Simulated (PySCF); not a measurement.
# cis-3-hexene: electronic excitations at several levels of theory, part 2 of 2

PySCF 2.14.0. Atoms count from 0.

## 6. TDDFT and polarisability: B3LYP/def2-SVPD

The job: settings as JSON, then the geometry in Å.

```
{"job": {"kind": "uv", "xc": "B3LYP", "basis": "def2-SVPD", "ip": true}, "charge": 0, "multiplicity": 1}
C     -2.765645    -0.130208    -0.089761
C     -1.413610     0.169060    -0.731977
C     -0.539068     1.022764     0.133409
C      0.633719     0.694350     0.690009
C      1.381261    -0.596841     0.560419
C      2.726839    -0.429551    -0.140700
H     -2.640648    -0.694291     0.847444
H     -3.305746     0.798432     0.154932
H     -3.407065    -0.721909    -0.760886
H     -0.905842    -0.773760    -0.988177
H     -1.580749     0.693384    -1.690233
H     -0.930904     2.026906     0.341891
H      1.131019     1.458321     1.301860
H      0.774297    -1.345795     0.028455
H      1.553106    -1.007914     1.571572
H      2.591015    -0.083016    -1.176806
H      3.355355     0.314200     0.374857
H      3.286338    -1.377199    -0.168545
```

Level: TDDFT B3LYP/def2-SVPD, vertical, gas phase, core orbitals frozen in the response.

Output:

```text
coarse grid: 13960 points
cycle   1  E = -235.5882568118  dE =  2.521e-01  |g| = 4.475e-01  |ddm| = 8.195e+00
cycle   2  E = -235.5669545503  dE =  2.130e-02  |g| = 5.344e-01  |ddm| = 2.095e+00
cycle   3  E = -235.6471756828  dE = -8.022e-02  |g| = 2.921e-02  |ddm| = 9.901e-01
cycle   4  E = -235.6473541214  dE = -1.784e-04  |g| = 1.228e-02  |ddm| = 1.230e-01
cycle   5  E = -235.6473867334  dE = -3.261e-05  |g| = 4.610e-03  |ddm| = 3.375e-02
cycle   6  E = -235.6473918002  dE = -5.067e-06  |g| = 3.611e-04  |ddm| = 1.118e-02
final grid: 131712 points
cycle   7  E = -235.6961116050  dE = -4.550e-05  |g| = 5.674e-03  |ddm| = 1.788e-01
cycle   8  E = -235.6961074468  dE =  4.158e-06  |g| = 6.914e-03  |ddm| = 2.547e-02
cycle   9  E = -235.6961204478  dE = -1.300e-05  |g| = 2.188e-04  |ddm| = 1.216e-02
cycle  10  E = -235.6961204556  dE = -7.764e-09  |g| = 1.360e-04  |ddm| = 8.058e-04
cycle  11  E = -235.6961204598  dE = -4.230e-09  |g| = 4.353e-05  |ddm| = 3.823e-04
cycle  12  E = -235.6961204602  dE = -4.084e-10  |g| = 1.891e-05  |ddm| = 9.849e-05
converged SCF energy = -235.6961204602

Static polarisability (au): isotropic 78.323, principal 65.197 69.459 100.313

Singlet excitations
state   eV       nm        f      main configurations
  1   6.3368    195.7   0.12240   H->L 0.62, H->L+1 0.38
  2   6.8089    182.1   0.08020   H->L+3 0.70, H->L+1 0.15, H->L 0.12
  3   6.9568    178.2   0.00663   H->L+2 0.98
  4   7.1577    173.2   0.32353   H->L+1 0.40, H->L+3 0.29, H->L 0.22
  5   7.3475    168.7   0.00292   H->L+4 0.99
  6   7.6220    162.7   0.00000   H-1->L 0.90
  7   7.9168    156.6   0.06259   H->L+5 0.91
  8   8.0446    154.1   0.00906   H->L+6 0.97
  9   8.3084    149.2   0.00092   H-2->L 0.89
 10   8.4161    147.3   0.03837   H->L+7 0.80, H-1->L+1 0.15

Triplet excitations (Tamm-Dancoff, eV): 4.3758 6.3387 6.8010 6.8601
Vertical ionisation energy (delta-SCF) = 8.9659 eV
```

Wall time 50 s (1 thread of Arm Neoverse V2, shared host); peak memory 0.86 GiB.

In short: HOMO -6.74 eV, LUMO 0.14 eV; lowest singlet 6.34 eV.

## 7. TDDFT and polarisability: PBE0/def2-SVPD

Settings changed since step 6:

```diff
@@ -1,2 +1,2 @@
-{"job": {"kind": "uv", "xc": "B3LYP", "basis": "def2-SVPD", "ip": true}, "charge": 0, "multiplicity": 1}
+{"job": {"kind": "uv", "xc": "PBE0", "basis": "def2-SVPD", "ip": true}, "charge": 0, "multiplicity": 1}
 C     -2.765645    -0.130208    -0.089761
```

Method: TDDFT PBE0/def2-SVPD, vertical, gas phase, core orbitals frozen in the response.

Output:

```text
coarse grid: 13960 points
cycle   1  E = -235.3146378218  dE =  2.845e-01  |g| = 3.861e-01  |ddm| = 6.890e+00
cycle   2  E = -235.3098584561  dE =  4.779e-03  |g| = 4.207e-01  |ddm| = 1.660e+00
cycle   3  E = -235.3588554003  dE = -4.900e-02  |g| = 2.316e-02  |ddm| = 7.436e-01
cycle   4  E = -235.3589656964  dE = -1.103e-04  |g| = 1.038e-02  |ddm| = 9.616e-02
cycle   5  E = -235.3589896208  dE = -2.392e-05  |g| = 3.439e-03  |ddm| = 2.749e-02
cycle   6  E = -235.3589924215  dE = -2.801e-06  |g| = 2.658e-04  |ddm| = 7.971e-03
final grid: 131712 points
cycle   7  E = -235.3951222570  dE = -3.446e-05  |g| = 7.950e-03  |ddm| = 1.566e-01
cycle   8  E = -235.3951178887  dE =  4.368e-06  |g| = 8.961e-03  |ddm| = 3.203e-02
cycle   9  E = -235.3951396221  dE = -2.173e-05  |g| = 2.960e-04  |ddm| = 1.510e-02
cycle  10  E = -235.3951396411  dE = -1.906e-08  |g| = 1.160e-04  |ddm| = 9.520e-04
cycle  11  E = -235.3951396444  dE = -3.204e-09  |g| = 2.975e-05  |ddm| = 3.816e-04
cycle  12  E = -235.3951396446  dE = -2.208e-10  |g| = 4.502e-06  |ddm| = 1.038e-04
converged SCF energy = -235.3951396446

Static polarisability (au): isotropic 77.534, principal 64.534 68.749 99.318

Singlet excitations
state   eV       nm        f      main configurations
  1   6.5878    188.2   0.14766   H->L 0.62, H->L+1 0.36
  2   7.0276    176.4   0.14713   H->L+3 0.55, H->L+1 0.22, H->L 0.19
  3   7.2700    170.5   0.00651   H->L+2 0.98
  4   7.3311    169.1   0.26444   H->L+3 0.44, H->L+1 0.35, H->L 0.15
  5   7.6269    162.6   0.00302   H->L+4 0.98
  6   7.7207    160.6   0.00001   H-1->L 0.88
  7   8.2231    150.8   0.03960   H->L+5 0.93
  8   8.3426    148.6   0.00736   H->L+6 0.85, H-2->L 0.10
  9   8.4384    146.9   0.00289   H-2->L 0.78, H->L+6 0.11
 10   8.6185    143.9   0.00320   H-3->L 0.70, H-1->L+1 0.19

Triplet excitations (Tamm-Dancoff, eV): 4.2932 6.5679 7.0495 7.1613
Vertical ionisation energy (delta-SCF) = 8.9287 eV
```

Wall time 50 s (1 thread of Arm Neoverse V2, shared host); peak memory 0.82 GiB.

This run: HOMO -6.95 eV, LUMO 0.40 eV; lowest singlet 6.59 eV.

## 8. Excited states and response: BHandHLYP/def2-SVPD

Settings changed since step 7:

```diff
@@ -1,2 +1,2 @@
-{"job": {"kind": "uv", "xc": "PBE0", "basis": "def2-SVPD", "ip": true}, "charge": 0, "multiplicity": 1}
+{"job": {"kind": "uv", "xc": "BHandHLYP", "basis": "def2-SVPD", "ip": true}, "charge": 0, "multiplicity": 1}
 C     -2.765645    -0.130208    -0.089761
```

With the program's defaults for keys left out, this is: TDDFT BHandHLYP/def2-SVPD, vertical, gas phase, core orbitals frozen in the response.

Output:

```text
coarse grid: 13960 points
cycle   1  E = -235.4665483693  dE =  4.732e-01  |g| = 3.008e-01  |ddm| = 6.892e+00
cycle   2  E = -235.4870524462  dE = -2.050e-02  |g| = 1.809e-01  |ddm| = 1.330e+00
cycle   3  E = -235.4957168170  dE = -8.664e-03  |g| = 4.118e-02  |ddm| = 3.931e-01
cycle   4  E = -235.4962091437  dE = -4.923e-04  |g| = 5.221e-03  |ddm| = 1.212e-01
cycle   5  E = -235.4962155599  dE = -6.416e-06  |g| = 1.784e-03  |ddm| = 1.666e-02
final grid: 131712 points
cycle   6  E = -235.5289814519  dE = -2.214e-05  |g| = 3.406e-03  |ddm| = 1.004e-01
cycle   7  E = -235.5289823062  dE = -8.543e-07  |g| = 2.933e-03  |ddm| = 1.506e-02
cycle   8  E = -235.5289845376  dE = -2.231e-06  |g| = 1.220e-04  |ddm| = 5.430e-03
cycle   9  E = -235.5289845396  dE = -1.943e-09  |g| = 1.082e-04  |ddm| = 5.563e-04
cycle  10  E = -235.5289845426  dE = -2.966e-09  |g| = 1.594e-05  |ddm| = 1.941e-04
cycle  11  E = -235.5289845426  dE = -7.242e-11  |g| = 4.430e-06  |ddm| = 4.408e-05
converged SCF energy = -235.5289845426

Static polarisability (au): isotropic 75.951, principal 63.439 67.230 97.184

Singlet excitations
state   eV       nm        f      main configurations
  1   6.8665    180.6   0.14548   H->L 0.77, H->L+2 0.14
  2   7.1692    172.9   0.30677   H->L+2 0.74, H->L 0.17
  3   7.5740    163.7   0.16344   H->L+3 0.87, H->L+2 0.09
  4   7.6916    161.2   0.00668   H->L+1 0.91
  5   7.9594    155.8   0.00192   H->L+4 0.94
  6   8.2892    149.6   0.00072   H-1->L 0.42, H-1->L+2 0.31, H-1->L+3 0.09
  7   8.6841    142.8   0.02715   H->L+5 0.90
  8   8.7227    142.1   0.01260   H->L+6 0.87
  9   9.0889    136.4   0.00338   H-2->L 0.40, H-2->L+2 0.21
 10   9.1011    136.2   0.09321   H->L+7 0.54, H->L+8 0.36

Triplet excitations (Tamm-Dancoff, eV): 4.2354 6.7809 7.3540 7.5794
Vertical ionisation energy (delta-SCF) = 8.8270 eV
```

Wall time 50 s (1 thread of Arm Neoverse V2, shared host); peak memory 0.82 GiB.

In short: HOMO -7.91 eV, LUMO 1.14 eV; lowest singlet 6.87 eV.

## 9. Comparing the runs: electronic excitations

Excitations and ground-state properties, with basis size and wall time:

| run | lowest singlet (eV) | brightest (eV) | f | gap (eV) | α (Å³) | μ (D) | functions | time |
| --- | --- | --- | --- | --- | --- | --- | --- | --- |
| HF/def2-SVPD | 7.34 | 7.40 | 0.423 | 12.12 | 10.97 | 0.30 | 216 | 18 s |
| LDA/def2-SVPD | 6.00 | 6.82 | 0.208 | 5.27 | 12.08 | 0.33 | 216 | 41 s |
| PBE/def2-SVPD | 5.94 | 6.86 | 0.290 | 5.31 | 11.90 | 0.32 | 216 | 62 s |
| B3LYP/def2-SVPD | 6.34 | 7.16 | 0.324 | 6.88 | 11.61 | 0.30 | 216 | 50 s |
| PBE0/def2-SVPD | 6.59 | 7.33 | 0.264 | 7.35 | 11.49 | 0.31 | 216 | 50 s |
| BHandHLYP/def2-SVPD | 6.87 | 7.17 | 0.307 | 9.05 | 11.25 | 0.29 | 216 | 50 s |

Measured dipole: 0.34 D (unstated (gas or solution; conformer average); Muller, Mokrushina, Arlt, J. Chem. Eng. Data 57 (2012) 1231, supporting information).

## 10. What came out

What follows sums up all 2 parts.

```
                                quantity                        value
                             point group                           C2
    rotational constants (main isotopes)         8.47, 1.53, 1.45 GHz
           lowest singlet (HF/def2-SVPD)  7.34 eV (169 nm), f = 0.258
brightest single state of those computed  state 2, 7.40 eV, f = 0.423
                          lowest triplet                      3.75 eV
       vertical ionisation energy (ΔSCF)                      7.78 eV
             range of the lowest singlet              5.94 to 7.34 eV
```

Single values in the summary come from the first run of each kind that ended normally (HF/def2-SVPD), which need not be the best level. The start was shaken at random, so part of the energy gained undoes that. Over 11 steps the energy fell by 1.211 eV; of the close pairs, C2–C3 changed most, 1.493 to 1.339 Å. No frequency check was run at this level, so the end point may be a saddle. The lowest singlet, at 7.34 eV, is HOMO→LUMO 0.51, HOMO→LUMO+2 0.20 and is bright; of the 10 states computed, the strongest absorption comes from state 2 at 7.40 eV. The lowest triplet lies 3.59 eV below the lowest singlet (triplets in Tamm-Dancoff, singlets in full TDDFT). At HF/def2-SVPD, the highest states lie near or above the ionisation energy, where they hang on the basis. ΔSCF puts the ionisation energy at 7.78 eV, 1.56 eV below −ε(HOMO). The dipole moment, 0.30 D, compares with 0.34 D measured (one conformer here). The lowest singlet runs from 5.94 eV (PBE/def2-SVPD) to 7.34 eV (HF/def2-SVPD), while the orbital gap spans 5.27 to 12.12 eV: the excitation energy moves far less from run to run than the orbital gap does. The lowest state need not be the same one in every run. For the measured dipole, LDA/def2-SVPD misses least (0.01 D, 41 s) and BHandHLYP/def2-SVPD most (0.04 D, 50 s); the quickest, HF/def2-SVPD, misses by 0.04 D in 18 s. One molecule ranks no method: errors cancel, and vibration and temperature are missing from all runs.
